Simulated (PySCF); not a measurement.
# CHF3 (trifluoromethane) at SVWN5/def2-SVPD

What is the energy change on altering one bond length of CHF3 (trifluoromethane) at SVWN5/def2-SVPD? 

Program for the calculation: PySCF 2.14.0.

1 further run of the same task is left out (set aside as unsound or not needed).

**1. The molecule**

CHF3 has 5 atoms, charge 0, and is taken as a singlet. SMILES: `FC(F)F`. Geometry: relaxed at GFN2-xTB.

Bond lengths: F1–C2 1.328 Å, C2–F3 1.328 Å, C2–F4 1.328 Å, C2–H5 1.104 Å. Angles: F1–C2–F3 108.4°, F1–C2–F4 108.4°, F3–C2–F4 108.4°, F1–C2–H5 110.5°, F3–C2–H5 110.5°, F4–C2–H5 110.5°.

**2. The energy at SVWN5/def2-SVPD**

job.py reads:

```python
# FC(F)F
from pyscf import gto, dft

mol = gto.Mole()
mol.atom = '''
F     -1.261713    -0.628126     2.031569
C      0.035810     0.103198     0.012850
F      1.969888    -1.464405    -0.297481
F     -1.457489    -0.073265    -1.996288
H      0.713504     2.062617     0.249349
'''
mol.charge = 0
mol.max_memory = 1860
mol.unit = 'bohr'
mol.basis = 'def2-svpd'
mol.verbose = 4
mol.spin = 0
mol.build()

mf = dft.RKS(mol, xc='svwn')
mf.grids.level = 5
mf.conv_tol = 1e-10
mf.kernel()
if not mf.converged:
    mf = mf.newton().run(mf.mo_coeff, mf.mo_occ)

energy = mf.e_tot
print('E = %.10f Eh' % energy)
```

Run with:

```console
OMP_NUM_THREADS=1 python job.py
```

Standard output:

```text
PySCF version 2.14.0

[INPUT] num. atoms = 5
[INPUT] num. electrons = 34
[INPUT] charge = 0
[INPUT] spin (= nelec alpha-beta = 2S) = 0
[INPUT] symmetry False subgroup None
[INPUT] Mole.unit = bohr
[INPUT] Symbol           X                Y                Z      unit          X                Y                Z       unit  Magmom
[INPUT]  1 F     -0.667669766322  -0.332389964786   1.075060017212 AA   -1.261713000000  -0.628126000000   2.031569000000 Bohr   0.0
[INPUT]  2 C      0.018949835923   0.054610029813   0.006799927160 AA    0.035810000000   0.103198000000   0.012850000000 Bohr   0.0
[INPUT]  3 F      1.042419837665  -0.774929753557  -0.157420165882 AA    1.969888000000  -1.464405000000  -0.297481000000 Bohr   0.0
[INPUT]  4 F     -0.771269963967  -0.038770168358  -1.056390116033 AA   -1.457489000000  -0.073265000000  -1.996288000000 Bohr   0.0
[INPUT]  5 H      0.377570056700   1.091489911256   0.131949808366 AA    0.713504000000   2.062617000000   0.249349000000 Bohr   0.0

nuclear repulsion = 134.276556415612
number of shells = 39
number of NR pGTOs = 139
number of NR cGTOs = 97
basis = def2-svpd
ecp = {}

******** <class 'pyscf.dft.rks.RKS'> ********
method = RKS
initial guess = minao
damping factor = 0
level_shift factor = 0
DIIS = <class 'pyscf.scf.diis.CDIIS'>
diis_start_cycle = 1
diis_space = 8
diis_damp = 0
SCF conv_tol = 1e-10
SCF conv_tol_grad = None
SCF max_cycles = 50
direct_scf = True
direct_scf_tol = 1e-13
XC library pyscf.dft.libxc version 7.0.0
    S. Lehtola, C. Steigemann, M. J.T. Oliveira, and M. A.L. Marques.,  SoftwareX 7, 1–5 (2018)
XC functionals = svwn
    P. A. M. Dirac.,  Math. Proc. Cambridge Philos. Soc. 26, 376 (1930)
    F. Bloch.,  Z. Phys. 57, 545 (1929)
    S. H. Vosko, L. Wilk, and M. Nusair.,  Can. J. Phys. 58, 1200 (1980)
radial grids:
    Treutler-Ahlrichs [JCP 102, 346 (1995); DOI:10.1063/1.469408] (M4) radial grids

becke partition: Becke, JCP 88, 2547 (1988); DOI:10.1063/1.454033
pruning grids: <function nwchem_prune>
grids dens level: 5
symmetrized grids: False
atomic radii adjust function: <function treutler_atomic_radii_adjust>
small_rho_cutoff = 0
Set gradient conv threshold to 1e-05
Initial guess from minao.
tot grids = 198152
init E= -336.253844816114
  HOMO = -0.373359853537107  LUMO = 0.0086047508797904  gap/eV = 10.39379
cycle= 1 E= -335.699624056549  delta_E= 0.554  |g|= 0.671  |ddm|= 2.49
  HOMO = -0.311013536859546  LUMO = -0.0182057633263857  gap/eV = 7.96771
cycle= 2 E= -335.501547484312  delta_E= 0.198  |g|= 1.32  |ddm|= 1.31
  HOMO = -0.359390432508211  LUMO = 0.00579388988356655  gap/eV = 9.93717
cycle= 3 E= -335.77474448841  delta_E= -0.273  |g|= 0.0349  |ddm|= 0.859
  HOMO = -0.35637162318498  LUMO = 0.00638845282310418  gap/eV = 9.87120
cycle= 4 E= -335.774898399693  delta_E= -0.000154  |g|= 0.0149  |ddm|= 0.0394
  HOMO = -0.358396226540915  LUMO = 0.0058209927263615  gap/eV = 9.91086
cycle= 5 E= -335.774933865846  delta_E= -3.55e-05  |g|= 0.00364  |ddm|= 0.0128
  HOMO = -0.357985447728957  LUMO = 0.00599566692951736  gap/eV = 9.90443
cycle= 6 E= -335.77493696601  delta_E= -3.1e-06  |g|= 0.000394  |ddm|= 0.00363
  HOMO = -0.357989861297554  LUMO = 0.0059957775290016  gap/eV = 9.90455
cycle= 7 E= -335.774936975972  delta_E= -9.96e-09  |g|= 0.000306  |ddm|= 0.000393
  HOMO = -0.357993236484612  LUMO = 0.00599523776539668  gap/eV = 9.90463
cycle= 8 E= -335.774936990603  delta_E= -1.46e-08  |g|= 2.65e-05  |ddm|= 0.000192
  HOMO = -0.357994205090451  LUMO = 0.00599524096555726  gap/eV = 9.90466
cycle= 9 E= -335.774936990711  delta_E= -1.07e-10  |g|= 2.41e-06  |ddm|= 1.76e-05
  HOMO = -0.357994581891238  LUMO = 0.00599507423076018  gap/eV = 9.90466
cycle= 10 E= -335.774936990714  delta_E= -3.18e-12  |g|= 3.15e-07  |ddm|= 2.42e-06
  HOMO = -0.35799451680283  LUMO = 0.00599512308187844  gap/eV = 9.90466
Extra cycle  E= -335.774936990712  delta_E= 1.48e-12  |g|= 2.3e-07  |ddm|= 7.24e-07
converged SCF energy = -335.774936990712
E = -335.7749369907 Eh
```

Wall time 11 s (1 thread of Intel Xeon at 2.70GHz, shared host); peak memory 0.31 GiB.

**3. The distorted shape**

calc.py reads:

```python
from pyscf import gto, dft

molecule = gto.M(
    atom=[
    ('F', (-1.098023, -1.576672, 0.924877)),
    ('C', (-0.411403, -1.189672, -0.143383)),
    ('F', (0.612067, -2.019212, -0.307603)),
    ('F', (-1.201623, -1.283052, -1.206573)),
    ('H', (0.377570, 1.091490, 0.131950)),
],
    verbose=3,
    basis='def2-svpd',
    max_memory=1860,
    spin=0,
)

ks = dft.RKS(molecule, xc='svwn')
ks.conv_tol = 1e-10
ks.grids.level = 5
ks.kernel()
if not ks.converged:
    ks = ks.newton().run(ks.mo_coeff, ks.mo_occ)

e_tot = ks.e_tot
print('E = %.10f Eh' % e_tot)
```

Run with:

```console
OMP_NUM_THREADS=1 python calc.py
```

Standard output:

```text
converged SCF energy = -335.608892423698
E = -335.6088924237 Eh
```

Wall time 20 s (1 thread of Intel Xeon at 2.70GHz, shared host); peak memory 0.31 GiB.

**4. Results**

At SVWN5/def2-SVPD:

```
                                                         quantity          value
                                        first shape: total energy  -335.77494 Eh
                                       first shape: dipole moment         1.54 D
                                         first shape: HOMO energy       -9.74 eV
                                         first shape: LUMO energy        0.16 eV
                                       first shape: HOMO–LUMO gap        9.90 eV
                                    distorted shape: total energy  -335.60889 Eh
                                   distorted shape: dipole moment         0.44 D
                                     distorted shape: HOMO energy       -7.25 eV
                                     distorted shape: LUMO energy       -5.04 eV
                                   distorted shape: HOMO–LUMO gap        2.21 eV
energy change with the C2–H5 bond stretched from 1.104 to 2.429 Å       4.518 eV
```

One bond (distorted shape) is far stretched, which a spin-restricted single reference describes badly; a broken-symmetry solution may lie lower. With the C2–H5 bond stretched from 1.104 to 2.429 Å the energy rises by 4.52 eV (104 kcal/mol). The first shape isn't relaxed at this level, so the change isn't measured from a minimum. A restricted reference can't describe the breaking bond well at this length. Mulliken charges (first shape) run from -0.29 on F4 to +1.09 on C2; in a basis this large or diffuse they mean little.
